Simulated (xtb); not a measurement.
xtb input (GFN1-xTB):

```bash
xtb mol.xyz --gfn 1 --sp --chrg 0 --uhf 1
```
mol.xyz:
```
6

C      0.05713489     0.62201518     0.05144694
N     -0.00528734    -0.81344612     0.05212403
H     -0.94857585     1.06891843     0.03510111
H     -0.51054075    -1.09359063    -0.79570070
H      0.58587122     0.98412688     0.93348780
H      0.56744742     1.00257708    -0.84643810
```

Output:

```
-----------------------------------------------------------
     |                   =====================                   |
     |                           x T B                           |
     |                   =====================                   |
     |                         S. Grimme                         |
     |          Mulliken Center for Theoretical Chemistry        |
     |                    University of Bonn                     |
      -----------------------------------------------------------

   xtb is free software: you can redistribute it and/or modify it under
   the terms of the GNU Lesser General Public License as published by
   the Free Software Foundation, either version 3 of the License, or
   (at your option) any later version.

   xtb is distributed in the hope that it will be useful,
   but WITHOUT ANY WARRANTY; without even the implied warranty of
   MERCHANTABILITY or FITNESS FOR A PARTICULAR PURPOSE.  See the
   GNU Lesser General Public License for more details.

   Cite this work as:
   * C. Bannwarth, E. Caldeweyher, S. Ehlert, A. Hansen, P. Pracht,
     J. Seibert, S. Spicher, S. Grimme, WIREs Comput. Mol. Sci., 2020, 11,
     e01493. DOI: 10.1002/wcms.1493

   for GFN2-xTB:
   * C. Bannwarth, S. Ehlert and S. Grimme., J. Chem. Theory Comput., 2019,
     15, 1652-1671. DOI: 10.1021/acs.jctc.8b01176
   for GFN1-xTB:
   * S. Grimme, C. Bannwarth, P. Shushkov, J. Chem. Theory Comput., 2017,
     13, 1989-2009. DOI: 10.1021/acs.jctc.7b00118
   for GFN0-xTB:
   * P. Pracht, E. Caldeweyher, S. Ehlert, S. Grimme, ChemRxiv, 2019, preprint.
     DOI: 10.26434/chemrxiv.8326202.v1
   for GFN-FF:
   * S. Spicher and S. Grimme, Angew. Chem. Int. Ed., 2020, 59, 15665-15673.
     DOI: 10.1002/anie.202004239

   for ALPB and GBSA implicit solvation:
   * S. Ehlert, M. Stahn, S. Spicher, S. Grimme, J. Chem. Theory Comput.,
     2021, 17, 4250-4261. DOI: 10.1021/acs.jctc.1c00471

   for ddCOSMO and CPCM-X implicit solvation:
   * M. Stahn, S. Ehlert, S. Grimme, J. Phys. Chem. A,
     2023, XX, XXXX-XXXX. DOI: 10.1021/acs.jpca.3c04382

   for DFT-D4:
   * E. Caldeweyher, C. Bannwarth and S. Grimme, J. Chem. Phys., 2017,
     147, 034112. DOI: 10.1063/1.4993215
   * E. Caldeweyher, S. Ehlert, A. Hansen, H. Neugebauer, S. Spicher,
     C. Bannwarth and S. Grimme, J. Chem. Phys., 2019, 150, 154122.
     DOI: 10.1063/1.5090222
   * E. Caldeweyher, J.-M. Mewes, S. Ehlert and S. Grimme, Phys. Chem. Chem. Phys.
     2020, 22, 8499-8512. DOI: 10.1039/D0CP00502A

   for sTDA-xTB:
   * S. Grimme and C. Bannwarth, J. Chem. Phys., 2016, 145, 054103.
     DOI: 10.1063/1.4959605

   in the mass-spec context:
   * V. Asgeirsson, C. Bauer and S. Grimme, Chem. Sci., 2017, 8, 4879.
     DOI: 10.1039/c7sc00601b
   * J. Koopman and S. Grimme, ACS Omega 2019, 4, 12, 15120-15133.
     DOI: 10.1021/acsomega.9b02011

   for metadynamics refer to:
   * S. Grimme, J. Chem. Theory Comput., 2019, 155, 2847-2862
     DOI: 10.1021/acs.jctc.9b00143

   for SPH calculations refer to:
   * S. Spicher and S. Grimme, J. Chem. Theory Comput., 2021, 17, 1701-1714
     DOI: 10.1021/acs.jctc.0c01306

   for ONIOM refer to:
   * C. Plett, A. Katbashev, S. Ehlert, S. Grimme, M. Bursch,
     Phys. Chem. Chem. Phys., 2023, 25, 17860-17868. DOI: 10.1039/D3CP02178E

   for DIPRO refer to:
   * J. Kohn, N. Gildemeister, S. Grimme, D. Fazzi, A. Hansen,
     J. Chem. Phys., 2023, just accepted.

   for PTB refer to:
   * S. Grimme, M. Mueller, A. Hansen, J. Chem. Phys., 2023, 158, 124111.
     DOI: 10.1063/5.0137838

   with help from (in alphabetical order)
   P. Atkinson, C. Bannwarth, F. Bohle, G. Brandenburg, E. Caldeweyher
   M. Checinski, S. Dohm, S. Ehlert, S. Ehrlich, I. Gerasimov, C. Hölzer
   A. Katbashev, J. Kohn, J. Koopman, C. Lavigne, S. Lehtola, F. März, M. Müller,
   F. Musil, H. Neugebauer, J. Pisarek, C. Plett, P. Pracht, F. Pultar,
   J. Seibert, P. Shushkov, S. Spicher, M. Stahn, M. Steiner, T. Strunk,
   J. Stückrath, T. Rose, and J. Unsleber

   ID    Z sym.   atoms
    1    6 C      1
    2    7 N      2
    3    1 H      3-6

           -------------------------------------------------
          |                Calculation Setup                |
           -------------------------------------------------

           -------------------------------------------------
          |                 G F N 1 - x T B                 |
           -------------------------------------------------

        Reference                      10.1021/acs.jctc.7b00118
      * Hamiltonian:
        H0-scaling (s, p, d)           1.850000    2.250000    2.000000
        zeta-weighting                 0.000000
      * Dispersion:
        s8                             2.400000
        a1                             0.630000
        a2                             5.000000
        s9                             0.000000
      * Repulsion:
        kExp                           1.500000
        rExp                           1.000000
      * Coulomb:
        alpha                          2.000000
        third order                    atomic
        anisotropic                    false
      * Halogen bond correction:
        rad-scale                      1.300000
        damping                        0.440000

          ...................................................
          :                      SETUP                      :
          :.................................................:
          :  # basis functions                  16          :
          :  # atomic orbitals                  16          :
          :  # shells                           12          :
          :  # electrons                        13          :
          :  # halogen bonds                     0          :
          :  max. iterations                   250          :
          :  Hamiltonian                  GFN1-xTB          :
          :  restarted?                      false          :
          :  GBSA solvation                  false          :
          :  PC potential                    false          :
          :  electronic temp.          300.0000000     K    :
          :  accuracy                    1.0000000          :
          :  -> integral cutoff          0.2500000E+02      :
          :  -> integral neglect         0.1000000E-07      :
          :  -> SCF convergence          0.1000000E-05 Eh   :
          :  -> wf. convergence          0.2000000E-04 e    :
          :  Broyden damping             0.4000000          :
          :  net charge                          0          :
          :  unpaired electrons                  1          :
          ...................................................

 iter      E             dE          RMSdq      gap      omega  full diag
   1     -7.4458365 -0.744584E+01  0.640E+00    5.76       0.0  T
   2     -7.4528091 -0.697258E-02  0.390E+00    6.40       1.0  T
   3     -7.4530542 -0.245105E-03  0.464E-01    6.79       1.0  T
   4     -7.4534446 -0.390409E-03  0.414E-02    6.62       1.0  T
   5     -7.4534484 -0.380441E-05  0.762E-03    6.63       5.4  T
   6     -7.4534485 -0.122894E-06  0.186E-03    6.63      22.0  T
   7     -7.4534486 -0.930467E-08  0.219E-04    6.63     186.6  T
   8     -7.4534486 -0.928644E-10  0.132E-05    6.63    3090.2  T
   9     -7.4534486 -0.430767E-12  0.318E-06    6.63   12820.7  T

   *** convergence criteria satisfied after 9 iterations ***

         #    Occupation            Energy/Eh            Energy/eV
      -------------------------------------------------------------
         1        2.0000           -0.7358732             -20.0241
         2        2.0000           -0.6304238             -17.1547
         3        2.0000           -0.5550378             -15.1033
         4        2.0000           -0.5394710             -14.6798
         5        2.0000           -0.5118488             -13.9281
         6        2.0000           -0.4372807             -11.8990
         7        1.0000           -0.3830666             -10.4238 (HOMO)
         8                         -0.1395391              -3.7971 (LUMO)
         9                         -0.0924711              -2.5163
        10                         -0.0772129              -2.1011
        11                         -0.0607711              -1.6537
        12                          0.1195746               3.2538
       ...                                ...                  ...
        16                          0.4207555              11.4493
      -------------------------------------------------------------
                  HL-Gap            0.2435275 Eh            6.6267 eV
             Fermi-level           -0.3357383 Eh           -9.1359 eV

 SCC (total)                   0 d,  0 h,  0 min,  0.016 sec
 SCC setup                      ...        0 min,  0.005 sec ( 29.100%)
 Dispersion                     ...        0 min,  0.000 sec (  0.518%)
 classical contributions        ...        0 min,  0.000 sec (  0.225%)
 integral evaluation            ...        0 min,  0.001 sec (  6.956%)
 iterations                     ...        0 min,  0.002 sec ( 11.142%)
 molecular gradient             ...        0 min,  0.008 sec ( 50.304%)
 printout                       ...        0 min,  0.000 sec (  1.513%)

         :::::::::::::::::::::::::::::::::::::::::::::::::::::
         ::                     SUMMARY                     ::
         :::::::::::::::::::::::::::::::::::::::::::::::::::::
         :: total energy              -7.379528502579 Eh    ::
         :: gradient norm              0.018881663416 Eh/a0 ::
         :: HOMO-LUMO gap              6.626719673233 eV    ::
         ::.................................................::
         :: SCC energy                -7.453448558500 Eh    ::
         :: -> electrostatic           0.015549922595 Eh    ::
         :: repulsion energy           0.074768297771 Eh    ::
         :: dispersion energy         -0.000848241851 Eh    ::
         :: halogen bond corr.         0.000000000000 Eh    ::
         :: add. restraining           0.000000000000 Eh    ::
         :: total charge              -0.000000000000 e     ::
         :::::::::::::::::::::::::::::::::::::::::::::::::::::

           -------------------------------------------------
          |                Property Printout                |
           -------------------------------------------------

    * Orbital Energies and Occupations

         #    Occupation            Energy/Eh            Energy/eV
      -------------------------------------------------------------
         1        2.0000           -0.7358732             -20.0241
         2        2.0000           -0.6304238             -17.1547
         3        2.0000           -0.5550378             -15.1033
         4        2.0000           -0.5394710             -14.6798
         5        2.0000           -0.5118488             -13.9281
         6        2.0000           -0.4372807             -11.8990
         7        1.0000           -0.3830666             -10.4238 (HOMO)
         8                         -0.1395391              -3.7971 (LUMO)
         9                         -0.0924711              -2.5163
        10                         -0.0772129              -2.1011
        11                         -0.0607711              -1.6537
        12                          0.1195746               3.2538
        13                          0.2296775               6.2498
        14                          0.2585698               7.0360
        15                          0.3730574              10.1514
        16                          0.4207555              11.4493
      -------------------------------------------------------------
                  HL-Gap            0.2435275 Eh            6.6267 eV
             Fermi-level           -0.3357383 Eh           -9.1359 eV
Note: The following floating-point exceptions are signalling: IEEE_DENORMAL
normal termination of xtb

  Mulliken/CM5 charges         n(s)   n(p)   n(d)
     1C     0.07001 -0.01700   0.981  2.949  0.000
     2N    -0.37525 -0.64777   1.614  3.762  0.000
     3H     0.04287  0.10161   0.957  0.000  0.000
     4H     0.19187  0.37341   0.808  0.000  0.000
     5H     0.02763  0.08815   0.972  0.000  0.000
     6H     0.04287  0.10161   0.957  0.000  0.000

Wiberg/Mayer (AO) data.
largest (>0.10) Wiberg bond orders for each atom

 ---------------------------------------------------------------------------
     #   Z sym  total        # sym  WBO       # sym  WBO       # sym  WBO
 ---------------------------------------------------------------------------
     1   6 C    3.983 --     2 N    1.109     5 H    0.988     3 H    0.942
                             6 H    0.942
     2   7 N    2.202 --     1 C    1.109     4 H    0.972
     3   1 H    1.003 --     1 C    0.942
     4   1 H    0.983 --     2 N    0.972
     5   1 H    1.019 --     1 C    0.988
     6   1 H    1.003 --     1 C    0.942
 ---------------------------------------------------------------------------

Topologies differ in total number of bonds
Writing topology from bond orders to xtbtopo.mol

 dipole moment from electron density (au)
     X       Y       Z
  -0.3796   0.7158  -0.7066  total (Debye):    2.733

           -------------------------------------------------
          | TOTAL ENERGY               -7.379528502579 Eh   |
          | GRADIENT NORM               0.018881663416 Eh/α |
          | HOMO-LUMO GAP               6.626719673233 eV   |
           -------------------------------------------------

------------------------------------------------------------------------
------------------------------------------------------------------------
 total:
 SCF:
```
